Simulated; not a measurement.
**C6H4O2: up Jacob's ladder to CCSD(T)**

How much do the methods differ for C6H4O2? The plan is to run it at one geometry with functionals of several rungs and with coupled cluster. The yardstick is the atomisation energy at the CCSD(T) limit.

The runs use an electronic-structure code, Gaussian basis; functionals in def2-TZVPP, the program's frozen cores in correlated methods.

Levels to be run: LDA (SPW92), PBE-D4, revPBE-D4, BLYP-D4, r2SCAN-D4, B97M-V, PBE0-D4, B3LYP-D4, r2SCANh-D4, r2SCAN0-D4, HSE06-D4, BHLYP-D4, CAM-B3LYP-D4, LC-ωPBE, ωB97X-V, ωB97M-V, B2PLYP, PBE-QIDH; CCSD(T)/def2-SVP; CCSD(T)/def2-TZVPP; MP2/def2-QZVPP; extrapolation to the limit; RPA on PBE.

## (1) The geometry

All runs share one geometry, relaxed beforehand with PBE0-D4 in a triple-zeta def2 set.

SMILES `O=C1C=CC(=O)C=C1`, 12 atoms, charge 0, spin multiplicity 1.

Atoms are counted from 1 here; the program's logs count them from 0.

Bond lengths: O1–C2 1.213 Å, C2–C3 1.477 Å, C2–C8 1.477 Å, C3–C4 1.333 Å, C3–H9 1.084 Å, C4–C5 1.477 Å, C4–H10 1.084 Å, C5–O6 1.213 Å, C5–C7 1.477 Å, C7–C8 1.333 Å, C7–H11 1.084 Å, C8–H12 1.084 Å. Angles: O1–C2–C3 121.3°, O1–C2–C8 121.3°, C3–C2–C8 117.4°, C2–C3–C4 121.3°, C2–C3–H9 115.9°, C4–C3–H9 122.8°, C3–C4–C5 121.3°, C3–C4–H10 122.8°, C5–C4–H10 115.9°, C4–C5–O6 121.3°, C4–C5–C7 117.4°, O6–C5–C7 121.3°, C5–C7–C8 121.3°, C5–C7–H11 115.9°, C8–C7–H11 122.8°, C2–C8–C7 121.3°, C2–C8–H12 115.9°, C7–C8–H12 122.8°.

## (2) LDA

This LDA is Slater exchange with PW92 correlation.

in.yaml reads:

```yaml
crystal:
  periodic: [false, false, false]
  atoms:
    - {symbol: O, position_ang: [0.970844, -1.560208, 1.915137]}
    - {symbol: C, position_ang: [0.528886, -0.847186, 1.038479]}
    - {symbol: C, position_ang: [0.903536, 0.578698, 0.947709]}
    - {symbol: C, position_ang: [0.417609, 1.362311, -0.015439]}
    - {symbol: C, position_ang: [-0.516193, 0.838011, -1.032722]}
    - {symbol: O, position_ang: [-0.958806, 1.551239, -1.908883]}
    - {symbol: C, position_ang: [-0.890511, -0.587973, -0.942205]}
    - {symbol: C, position_ang: [-0.404586, -1.371585, 0.020943]}
    - {symbol: H, position_ang: [1.589967, 0.937407, 1.706703]}
    - {symbol: H, position_ang: [0.675738, 2.411700, -0.105360]}
    - {symbol: H, position_ang: [-1.576855, -0.946715, -1.701262]}
    - {symbol: H, position_ang: [-0.662628, -2.420999, 0.110798]}
basis:
  gaussian: {orbitals: def2-TZVPP}
hamiltonian: {xc: lda}
output: {orbitals: {seedname: orbitals}}
```

The run is started by

```bash
$ dft run in.yaml --threads 2 --pin off --events-out ev --progress --plain --max-ram 32768MiB --backend cuda --devices 0, --max-vram 18GiB
```

Further steps of the session: PBE-D4 (GGA); revPBE-D4 (GGA); BLYP-D4 (GGA); r2SCAN-D4 (meta-GGA); B97M-V (meta-GGA); B3LYP-D4 (hybrid); r2SCANh-D4 (hybrid); r2SCAN0-D4 (hybrid); HSE06-D4 (hybrid); BHLYP-D4 (hybrid); CAM-B3LYP-D4 (range-separated); LC-ωPBE (range-separated); ωB97X-V (range-separated); ωB97M-V (range-separated); B2PLYP (double hybrid); PBE-QIDH (double hybrid); CCSD(T) in def2-SVP; CCSD(T) in def2-TZVPP; MP2 in def2-QZVPP; RPA on PBE orbitals.

**Question.** What will the summary of the whole plan be? Wanted: atomisation energy, CCSD(T)/CBS; farthest beyond LDA; mean size of error, GGA; mean size of error, meta-GGA; mean size of error, hybrid; mean size of error, range-separated; mean size of error, double hybrid; gap, smallest and largest; T1 diagnostic.

The runs gave:

| quantity | value |
| --- | --- |
| atomisation energy, CCSD(T)/CBS | 5928.7 kJ/mol |
| functionals within 29.6 kJ/mol (0.5 %) | B3LYP-D4, r2SCANh-D4, ωB97X-V, B2PLYP, PBE-QIDH |
| farthest beyond LDA | PBE-D4 (+312.6 kJ/mol) |
| mean size of error, GGA | 174.1 kJ/mol |
| mean size of error, meta-GGA | 60.9 kJ/mol |
| mean size of error, hybrid | 100.1 kJ/mol |
| mean size of error, range-separated | 33.1 kJ/mol |
| mean size of error, double hybrid | 24.0 kJ/mol |
| gap, smallest and largest | 1.68 eV (LDA (SPW92)), 9.22 eV (LC-ωPBE) |
| T1 diagnostic | 0.0154 |
| triples share of the correlation energy | 4.9 % |

**Reading.** The LDA atomisation energy is off by 1088.7 kJ/mol (18 %): it overbinds. PBE-D4 is off by +312.6 kJ/mol. Double hybrids carry the basis error of their MP2 part in triple zeta, and no dispersion term here, so their miss is partly the set-up's. Taken by rung, double hybrid functionals do best (24.0 kJ/mol on average) and GGA ones worst beyond LDA (174.1 kJ/mol). The gap between the best rungs is small, so their order is not settled. The reference freezes the cores and leaves out relativity and excitations past (T), so misses under about 29.6 kJ/mol can't be ranked. Hartree-Fock recovers 71 % of the binding; the rest is correlation. CCSD(T) in def2-SVP is off by -224.9 kJ/mol, more than most functionals: a good method in a small basis is no reference. Orbital gaps span 1.7 to 9.2 eV; exact exchange widens them. Against the measured enthalpy of formation, CCSD(T)/CBS is off by +34.9 kJ/mol and PBE-D4 by -277.6 kJ/mol. Left out at every level are anharmonicity, which would lower the calculated values a little, and the spin-orbit lowering of the O, C atoms, which would raise them a little; core-valence correlation, missing in the reference, would lower it. The restricted reference is unstable towards a spin-broken one.

**Sources of the measured values.**

CRC Handbook of Chemistry and Physics reports, for the gas of C6H4O2 at 298.15 K: enthalpy of formation -122.9 kJ/mol.

Time and hardware: 23 of the runs behind this (inputs of 12 atoms) took 2.7 s to 1.8 min of wall time each (median 5.5 s), on one NVIDIA H100 GPU, with 2 threads of AMD EPYC 7R13. Among them: CAM-B3LYP-D4/def2-TZVPP single point, 2.7 s; BLYP-D4/def2-TZVPP single point, 4.3 s; PBE-D4/def2-TZVPP single point, 4.8 s; r2SCANh-D4/def2-TZVPP single point, 6 s; wB97X-V/def2-TZVPP single point, 7 s; PBE0-D4/def2-TZVP vibrational analysis, 1.8 min. The times give a sense of scale, and aren't a controlled comparison. The hosts and some GPUs were shared, and the program was a development build.
